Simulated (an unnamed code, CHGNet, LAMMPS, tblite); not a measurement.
## Ladder of methods for the equilibrium lattice constant a of zinc-blende ZnTe

Reference value: 6.104 Å (measured, room temperature, not corrected to a static lattice, our sources range from 6.089 to 6.104; as tabulated in Albrecht et al. (1997), arXiv:cond-mat/9706128).

| level (code) | value (Å) | difference (%) |
|---|---|---|
| BOP CdZnTe_v2.bop.table (LAMMPS) | 6.029 | -1.23 |
| GFN1-xTB (tblite) | 6.230 | +2.06 |
| CHGNet 0.3.0 | 6.192 | +1.44 |
| PBE (unnamed code) | 6.179 | +1.23 |
| r²SCAN+SOC (unnamed code) | 6.115 | +0.18 |
| B3LYP (VWN-RPA form) (unnamed code) | 6.244 | +2.29 |
| Hartree–Fock (unnamed code) | 6.351 | +4.05 |

The reference is not for a static lattice or low temperature, so close values are not ranked against it. Off by more than 1.25 %, or 1.75 % on the side where a correction would as a rule narrow the miss (bounds picked here): Hartree–Fock (+4.05 %), B3LYP (VWN-RPA form) (+2.29 %), GFN1-xTB (+2.06 %), CHGNet 0.3.0 (+1.44 %).

The reference isn't brought to a static lattice, while the calculations are for one, so the differences are not the levels' errors alone. A static lattice is as a rule a little smaller than the measured one. GFN1-xTB: the method was fitted mainly to molecules. GFN1-xTB: the run uses a supercell at the zone centre in place of a k mesh. Hartree–Fock: the cell's volume is over a tenth larger than the measured one, in the same zinc-blende phase; the method leaves out electron correlation, which as a rule draws such lattices together. Cutoffs and k meshes differ between the levels. The unnamed code's density-functional and Hartree–Fock values are scalar-relativistic unless marked +SOC, with PAW data made under PBE.

Empirical potentials (BOP CdZnTe_v2.bop.table) are fitted to chosen data: where that held the value shown, agreement is built in, and what lay outside the fit can be far off. Machine-learned potentials (CHGNet 0.3.0) are trained on DFT data: a solid inside that data is no test of them.

Differences are worked out from the printed values.

The unnamed code is a program for electronic structure.
